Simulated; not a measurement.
Screening note. Quarter-wave mirrors, gratings and waveguides shrink as index contrast grows, but a high index comes with a small gap.

The yardstick is α-quartz SiO2. Wavelength 1550 nm (photon energy 0.80 eV). Each row is paired with the reference in a quarter-wave stack; only crystals with a gap above the photon energy were drawn.

Levels of theory: ε∞: r²SCAN, linear response, mean over directions (which differ by under 30 %); gap: HSE06, on its own or a semilocal cell. Cells of the HSE06 gaps: its own cell for AlN, monoclinic HfO2, α-quartz SiO2, 4H-GaN, diamond, CdS (rock salt), LiNbO3, ZnS; the r²SCAN cell for SiC (P6₃mc, hP16).

Model phases, started by placing the elements on a structure type or from a typed cell, with no claim that they are known: 4H-GaN. Runs started from generated or typed cells of the structure named: AlN; diamond; CdS (rock salt) (for some of its values); ZnS. Whether these are the forms stable at ambient conditions was not checked: SiC (P6₃mc, hP16). No claim is made that these are known or stable phases: CdS (rock salt). Of the phases: diamond is metastable against graphite at zero pressure. Over 15 meV/atom above the lowest phase of their formula at hand: AlN (24 meV/atom, r²SCAN), CdS (rock salt) (80 meV/atom, r²SCAN). Known as high-pressure phases, here at zero pressure: CdS (rock salt). Spin–orbit coupling is left out unless named; it moves the gap of monoclinic HfO2, 4H-GaN, CdS (rock salt), LiNbO3 by under 0.05 eV.

```csv
crystal,ε∞,E_g (eV),measured gap (eV)
AlN (zinc blende),4.26,4.56,5.34
monoclinic HfO2,4.54,5.72,5.70
"α-quartz SiO2, reference",2.38,7.69,–
"SiC (P6₃mc, hP16)",6.59,2.65,–
4H-GaN,5.47,3.10,–
diamond,5.78,5.33,5.48
CdS (rock salt),7.77,1.23,–
LiNbO3,4.90,5.13,–
ZnS (wurtzite),5.38,3.35,3.91
```

The figures follow from the printed values by these rules: n = √ε∞; layer = λ/4n; stop band = (4/π) arcsin(|n − n_ref|/(n + n_ref)), arcsin in radians; Moss product n⁴E_g.

### Question
Compute n, quarter wave, stop-band width and Moss product for LiNbO3, showing the steps.

### Answer

1. n = √4.90 = 2.214
2. quarter wave: 1550/(4 × 2.214) = 175 nm
3. stop-band width: 127.3 × arcsin(|2.214 − 1.543|/(2.214 + 1.543)) = 22.9 % of the centre frequency
4. Moss product: 2.214⁴ × 5.13 = 120 eV

### Question
Which order results for stop-band width (highest first)?

### Answer
The same steps for every row:

```
crystal                       n  quarter wave (nm)  stop band (% of the centre frequency)  n⁴E_g (eV)
------------------------  -----  -----------------  -------------------------------------  ----------
AlN (zinc blende)         2.064                188                                   18.5          83
monoclinic HfO2           2.131                182                                   20.5         120
α-quartz SiO2, reference  1.543                251                                    0.0          44
SiC (P6₃mc, hP16)         2.567                151                                   32.1         120
4H-GaN                    2.339                166                                   26.3          93
diamond                   2.404                161                                   28.0         180
CdS (rock salt)           2.787                139                                   37.1          74
LiNbO3                    2.214                175                                   22.9         120
ZnS (wurtzite)            2.319                167                                   25.8          97
```

Ranking by stop-band width, highest first: CdS (rock salt) (37.1 ± 1.5), SiC (P6₃mc, hP16) (32.1 ± 1.6), diamond (28.0 ± 1.6) ≈ 4H-GaN (26.3 ± 1.6) ≈ ZnS (25.8 ± 1.6), LiNbO3 (22.9 ± 1.6), monoclinic HfO2 (20.5 ± 1.6) ≈ AlN (18.5 ± 1.6). The ± follows from allowances picked for this note (ε∞ 5 %, 0.25 % of the centre frequency on the figure itself), carried to first order and added in quadrature, each row's own inputs moving alone; ≈ joins neighbours closer than their two ± added in quadrature. At the edge of that rule, so that a last digit could turn the call: LiNbO3 and monoclinic HfO2.

### Question
How does n vary with gap across these crystals?

### Answer
n falls with gap in these rows (rank correlation −0.77 over 9 rows). The usual reason: the index sums virtual transitions across the gap.

By the computed gaps, two-photon absorption (gap under 1.60 eV) is open in CdS (rock salt). The Moss product runs from 44 to 180 eV, so it is a rough rule; rows at the high end give the most index for their gap.

Gap, computed minus measured: AlN −0.78 eV, monoclinic HfO2 +0.02 eV, diamond −0.15 eV, ZnS −0.56 eV.

ε∞ is the long-wavelength electronic value; dispersion raises indices towards the gap. HSE06 gaps come from coarse meshes and special points. Where several phases of a formula are at hand, those over 0.1 eV/atom above the lowest were not drawn (by r²SCAN where it compared them, else by the largest value; a layered or molecular lowest phase counts only with a dispersion term); other phases could lie lower still. Crystals of Pb, Bi, Tl or Hg, those whose gap spin–orbit coupling moves by over 0.3 eV, and those of Te, I or Sb with no such test at hand were not drawn. The rows are a sample and no shortlist: familiar crystals first, some related and some not, whatever their agreement with measurement; tables with many equal figures were not kept. Limits of the draw: gap 0.2 eV or more above the photon energy; for ε, a gap over 0.5 eV at its level, values under 300, no layered crystals; no unfamiliar magnets, and cubic perovskites only if shown or known to be stable. As a rule kept out of such tables: 4f compounds, open-shell compounds run without a Hubbard term, cells found unstable in the tests at hand, cells close to a higher symmetry, and runs set to a pressure or over 12 % in volume from the crystal's fullest run. A dash marks a value that is not given here.

A measured value of the kinds listed is shown where the reference table holds a checked lead value of that kind for the structure, not marked there as doubtful, approximate or recalled, whatever its agreement with ours; values from the Materials Project, the COD, web pages and sources after 2024 are not used, and direct gaps only where our runs find the gap direct. Measured values: AlN gap (temperature not stated), as given in Deguchi et al. 2016, arXiv:1512.06930. monoclinic HfO2 gap (temperature not stated), as given in Choudhary et al. 2018, arXiv:1804.01032. diamond gap (0 K or low temperature), as given in arXiv:1206.3780. ZnS gap (temperature not stated), as given in Aras et al. 2014, arXiv:1312.4272. Differences from them hold thermal and zero-point effects unless the basis says static lattice.
